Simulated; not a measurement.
# AlSiH4 (doublet): one geometry, many settings at distance Al1–H4 along a hydrogen transfer = 1.475 Å

What do other methods and options give for AlSiH4 (doublet) at this geometry, and how long do they take?

The runs use an electronic-structure code, Gaussian basis; the settings change from run to run.

7 further runs of the same task are left out: 7 that didn't finish.

## 1. The system

The geometry derives from fragments relaxed apart (PBE0/def2-TZVP) and kept rigid, so it is no stationary point. A hydrogen atom is moved between rigid fragments.

6 atoms, charge 0, spin multiplicity 2.

Atoms are counted from 1 here; the program's logs count them from 0.

Bond lengths: Al1–H2 1.586 Å, Al1–H3 1.586 Å, Al1–H4 1.475 Å, Si5–H6 1.532 Å. Angles: H2–Al1–H3 120.0°, H2–Al1–H4 120.0°, H3–Al1–H4 120.0°.

## 2. CCSD(T)/def2-SVP

in.yaml reads:

```yaml
crystal:
  periodic: [false, false, false]
  atoms:
    - {symbol: Al, position_ang: [-1.890322, 0.025233, 0.000000]}
    - {symbol: H, position_ang: [-2.683245, 1.398618, 0.000000]}
    - {symbol: H, position_ang: [-2.683245, -1.348151, 0.000000]}
    - {symbol: H, position_ang: [-0.415322, 0.025233, 0.000000]}
    - {symbol: Si, position_ang: [1.939678, 0.025233, 0.000000]}
    - {symbol: H, position_ang: [2.336113, -1.454280, 0.000000]}
basis:
  gaussian: {orbitals: def2-SVP}
magnetization: {spin_polarized: true, initial_magnetization: 1}
hamiltonian: {xc: {name: B3LYP}}
correlation: {method: ccsd_t, electrons: outside_noble_gas}
scf: {lower_state_search: off}
output: {forces: true}
```

Launch:

```console
dft run in.yaml --threads 1 --pin off --events-out ev --progress --plain --max-ram 2393MiB
```

Log, cut to the lines that bear on the results:

```text
Functional definition: B3LYP
  name "B3LYP"
  cite "Stephens, Devlin, Chabalowski & Frisch, J. Phys. Chem. 98, 11623 (1994) doi:10.1021/j100096a001"
  cite "Becke, Phys. Rev. A 38, 3098 (1988) doi:10.1103/PhysRevA.38.3098"
  cite "Lee, Yang & Parr, Phys. Rev. B 37, 785 (1988) doi:10.1103/PhysRevB.37.785"
  cite "Vosko, Wilk & Nusair, Can. J. Phys. 58, 1200 (1980) doi:10.1139/p80-159"
[...]
532 factors; integrals over basis functions are off by at most 1.2e-3 eV
[...]
mean field -14532.51493462 eV, -534.0600733548 hartree, gradient 5.6e-6 eV, S^2 0.754036; 0 other end points of the search recorded, 0 dependent functions left out
10 core orbitals not correlated: weight in the atoms' cores, before any rotation towards them, 1.000 or more for the frozen orbitals, at most 0.000 for the correlated occupied ones
reference -14500.22641206 eV, -532.8734920367 hartree; 6, 5 occupied and 40, 41 virtual orbitals, 532 factors
second order -4.10721322 eV of doubles, -0.20685738 eV of singles
cycle   1  -5.10302869 eV  change   -7.9e-1 eV  update   6.9e-2
[...]
cycle  17  -5.42353211 eV  change    1.6e-7 eV  update   2.1e-7
perturbative correction -0.09841119 eV, -0.0036165445 hartree
[...]
Total energy: -14505.74835536 eV, -533.0764197101 hartree
Atom 0 at    -1.890322     0.025233     0.000000 Å, force    -2.166965    -0.039763     0.000000 eV/Å
Atom 1 at    -2.683245     1.398618     0.000000 Å, force     0.120641    -0.075516    -0.000000 eV/Å
Atom 2 at    -2.683245    -1.348151     0.000000 Å, force     0.094690     0.076409     0.000000 eV/Å
Atom 3 at    -0.415322     0.025233     0.000000 Å, force     2.080863    -0.158460     0.000000 eV/Å
Atom 4 at     1.939678     0.025233     0.000000 Å, force     0.164202     0.327402    -0.000000 eV/Å
Atom 5 at     2.336113    -1.454280     0.000000 Å, force    -0.293431    -0.130071     0.000000 eV/Å
Dipole moment:    -0.219819    -0.025882    -0.000000 e Å
Checks for a lower state left out: starts, cluster_reference, orbital_swaps, neighbouring_geometries, increment
```

It took 9 s on 1 thread of Arm Neoverse V1, shared host.

From the report: ⟨S²⟩ of the determinant 0.754 (pure doublet: 0.75); correlation -5.5219 eV; T1 0.022; largest double amplitude 0.07. The orbitals are Kohn-Sham ones, so correlation energy and T1 don't compare with those on Hartree-Fock orbitals.

## 3. MRCISD+Q(relaxed)(5,3)/6-31G

Edit in.yaml of step 2 so:

```diff
@@ -10,7 +10,4 @@
 basis:
-  gaussian: {orbitals: def2-SVP}
-magnetization: {spin_polarized: true, initial_magnetization: 1}
-hamiltonian: {xc: {name: B3LYP}}
-correlation: {method: ccsd_t, electrons: outside_noble_gas}
-scf: {lower_state_search: off}
-output: {forces: true}
+  gaussian: {orbitals: 6-31G}
+magnetization: {spin_polarized: false, initial_magnetization: 1}
+correlation: {method: fic_mrcisd_q_relaxed, electrons: valence, active_space: {window: {electrons: 5, orbitals: 3}, states: [{multiplicity: 2, weights: [0.5, 1]}], root: 1}}
```

Same command.

Log, cut to the lines that bear on the results:

```text
Functional definition: HF
  name "HF"
  cite "Fock, Z. Phys. 61, 126 (1930) doi:10.1007/BF01340294"
  parent pbe
[...]
727 factors; integrals over basis functions are off by at most 1.4e-7 eV
[...]
mean field -14503.04451903 eV, -532.9770555577 hartree, gradient 2.6e-6 eV, S^2 0.750000; 6 other end points of the search recorded, 0 dependent functions left out
reference -14503.04451903 eV, -532.9770555577 hartree; 16, 15 occupied and 18, 19 virtual orbitals, 727 factors
state -14503.01381536 eV, -532.9759272187 hartree
state -14499.79738928 eV, -532.8577257405 hartree
contracted CI cycle   1: correlation 0.00000000 eV, 0.0000000000 hartree, residual 1.06e1 eV
contracted CI cycle   2: correlation -2.63093441 eV, -0.0966850562 hartree, residual 1.70e0 eV
contracted CI cycle   3: correlation -2.72789478 eV, -0.1002482842 hartree, residual 5.17e-1 eV
contracted CI cycle   4: correlation -2.73595169 eV, -0.1005443700 hartree, residual 1.69e-1 eV
[...]
contracted CI cycle  55: correlation -2.76679678 eV, -0.1016779062 hartree, residual 7.72e-5 eV
contracted CI cycle  56: correlation -2.76679678 eV, -0.1016779062 hartree, residual 1.07e-4 eV
contracted CI cycle  57: correlation -2.76679678 eV, -0.1016779063 hartree, residual 2.24e-4 eV
contracted CI cycle  58: correlation -2.76679675 eV, -0.1016779051 hartree, residual 1.70e-3 eV
contracted CI cycle  59: correlation -2.76679677 eV, -0.1016779060 hartree, residual 1.57e-4 eV
contracted CI cycle  60: correlation -2.76679677 eV, -0.1016779060 hartree, residual 6.71e-5 eV
contracted CI cycle  61: correlation -2.76679677 eV, -0.1016779061 hartree, residual 3.11e-5 eV
contracted CI cycle  62: correlation -2.76679677 eV, -0.1016779061 hartree, residual 1.82e-5 eV
contracted CI cycle  63: correlation -2.76679677 eV, -0.1016779061 hartree, residual 1.41e-5 eV
state -14499.79738928 eV, -532.8577257405 hartree; corrected -14503.34208774 eV, -532.9879910062 hartree
WARN: 1 active orbitals are nearly empty or full. The corrections depend on them more than the energy does, and are more stable in an active space without them
Total energy: -14503.34208774 eV, -532.9879910062 hartree
```

It took 2 s on 1 thread of Arm Neoverse V1, shared host.

The report marks this result as in doubt.

## 4. CCSD/STO-3G

Edit in.yaml of step 3 so:

```diff
@@ -10,4 +10,7 @@
 basis:
-  gaussian: {orbitals: 6-31G}
+  gaussian: {orbitals: STO-3G}
 magnetization: {spin_polarized: false, initial_magnetization: 1}
-correlation: {method: fic_mrcisd_q_relaxed, electrons: valence, active_space: {window: {electrons: 5, orbitals: 3}, states: [{multiplicity: 2, weights: [0.5, 1]}], root: 1}}
+hamiltonian: {xc: {name: PBE0}}
+correlation: {method: ccsd, electrons: valence}
+accuracy: high
+output: {forces: true}
```

Same command.

Log, cut to the lines that bear on the results:

```text
Functional definition: PBE0
  name "PBE0"
  cite "Adamo & Barone, J. Chem. Phys. 110, 6158 (1999) doi:10.1063/1.478522"
  cite "Perdew, Burke & Ernzerhof, Phys. Rev. Lett. 77, 3865 (1996) doi:10.1103/PhysRevLett.77.3865"
  parent pbe
[...]
357 factors; integrals over basis functions are off by at most 1.4e-8 eV
[...]
mean field -14356.75584549 eV, -527.6010459632 hartree, gradient 3.7e-8 eV, S^2 0.750000; 2 other end points of the search recorded, 0 dependent functions left out
[...]
10 core orbitals not correlated: weight in the atoms' cores, before any rotation towards them, 0.999 or more for the frozen orbitals, at most 0.000 for the correlated occupied ones
reference -14334.05806095 eV, -526.7669177665 hartree; 6, 5 occupied and 6, 7 virtual orbitals, 357 factors
second order -1.59582192 eV of doubles, -0.12790450 eV of singles
cycle   1  -2.21640154 eV  change   -5.0e-1 eV  update   6.4e-2
[...]
cycle  25  -2.51031677 eV  change  -6.5e-11 eV  update  6.2e-10
[...]
Total energy: -14336.56837772 eV, -526.8591702062 hartree
Atom 0 at    -1.890322     0.025233     0.000000 Å, force    -2.589787    -0.006565    -0.000000 eV/Å
Atom 1 at    -2.683245     1.398618     0.000000 Å, force     0.879756    -1.452145     0.000000 eV/Å
Atom 2 at    -2.683245    -1.348151     0.000000 Å, force     0.878659     1.445534    -0.000000 eV/Å
Atom 3 at    -0.415322     0.025233     0.000000 Å, force     0.786568    -0.120401    -0.000000 eV/Å
Atom 4 at     1.939678     0.025233     0.000000 Å, force     0.393357    -0.315293     0.000000 eV/Å
Atom 5 at     2.336113    -1.454280     0.000000 Å, force    -0.348553     0.448870     0.000000 eV/Å
Dipole moment:    -0.134815     0.043424    -0.000000 e Å
```

Run time: 6.5 s. Hardware: 1 thread of Arm Neoverse V1, shared host.

From the report: correlation -2.5103 eV; T1 0.017; largest double amplitude 0.10. The orbitals are Kohn-Sham ones, so correlation energy and T1 don't compare with those on Hartree-Fock orbitals.

## 5. CCSDT(Q)/B on UHF/6-31G

Edit in.yaml of step 4 so:

```diff
@@ -10,7 +10,5 @@
 basis:
-  gaussian: {orbitals: STO-3G}
-magnetization: {spin_polarized: false, initial_magnetization: 1}
-hamiltonian: {xc: {name: PBE0}}
-correlation: {method: ccsd, electrons: valence}
+  gaussian: {orbitals: 6-31G}
+magnetization: {spin_polarized: true, initial_magnetization: 1}
+correlation: {method: ccsdt_q_b, electrons: outside_noble_gas}
 accuracy: high
-output: {forces: true}
```

Same command.

Log, cut to the lines that bear on the results:

```text
Functional definition: HF
  name "HF"
  cite "Fock, Z. Phys. 61, 126 (1930) doi:10.1007/BF01340294"
  parent pbe
[...]
759 factors; integrals over basis functions are off by at most 3.5e-9 eV
[...]
mean field -14503.07268685 eV, -532.9780907061 hartree, gradient 8.5e-8 eV, S^2 0.755147; 13 other end points of the search recorded, 0 dependent functions left out
determinant -14503.07268685 eV, -532.9780907061 hartree, with singles and doubles -14505.93086791 eV, -533.0831269227 hartree
determinant -14502.42483920 eV, -532.9542827440 hartree, with singles and doubles -14505.31565973 eV, -533.0605184391 hartree
determinant -14500.40607858 eV, -532.8800946595 hartree, with singles and doubles -14503.53618007 eV, -532.9951237676 hartree
determinant -14500.38245547 eV, -532.8792265261 hartree, with singles and doubles -14503.54928866 eV, -532.9956054996 hartree
determinant -14500.37620197 eV, -532.8789967145 hartree, with singles and doubles -14503.84290565 eV, -533.0063957249 hartree
determinant -14499.99946402 eV, -532.8651518502 hartree, with singles and doubles -14502.82073327 eV, -532.9688315828 hartree
determinant -14499.66936274 eV, -532.8530208519 hartree, with singles and doubles -14502.99471431 eV, -532.9752252680 hartree
10 core orbitals not correlated: weight in the atoms' cores, before any rotation towards them, 1.000 or more for the frozen orbitals, at most 0.000 for the correlated occupied ones
reference -14503.07268685 eV, -532.9780907061 hartree; 6, 5 occupied and 18, 19 virtual orbitals, 759 factors
second order -2.00596270 eV of doubles, -0.00000000 eV of singles
cycle   1  -2.55609690 eV  change   -5.5e-1 eV  update   7.0e-2
[...]
cycle  33  -2.90569212 eV  change  -1.5e-10 eV  update   1.3e-9
perturbative correction -0.00155102 eV, -0.0000569988 hartree
Total energy: -14505.97992999 eV, -533.0849299209 hartree
```

Run time: 11 s. Hardware: 1 thread of Arm Neoverse V1, shared host.

From the report: ⟨S²⟩ of the determinant 0.755 (pure doublet: 0.75); correlation -2.9072 eV; T1 0.013; largest double amplitude 0.07.

## 6. The runs in one table

 † marks a result that the program doubts.

| level | correlated | functions | energy (eV) | time |
| --- | --- | --- | --- | --- |
| CCSD(T)/def2-SVP (on B3LYP orbitals) | outside noble gas | 56 | -14505.7484 | 9 s |
| MRCISD+Q(relaxed)(5,3)/6-31G (excited root 1 of an average) † | valence | 34 | -14503.3421 | 2 s |
| CCSD/STO-3G (on PBE0 orbitals) | valence | 22 | -14336.5684 | 6.5 s |
| CCSDT(Q)/B on UHF/6-31G | outside noble gas | 34 | -14505.9799 | 11 s |

## 7. Summary of results

| quantity | value |
| --- | --- |
| runs | 4 |
| quickest | MRCISD+Q(relaxed)(5,3)/6-31G (excited root 1 of an average) †, 2 s |
| slowest | CCSDT(Q)/B on UHF/6-31G, 11 s |

What this shows: Total energies in different bases, with other cores or another treatment of relativity can't be set against each other. CCSDT(Q)/B on UHF/6-31G took 6 times as long as MRCISD+Q(relaxed)(5,3)/6-31G (excited root 1 of an average) †; the jobs differ in more than the method.
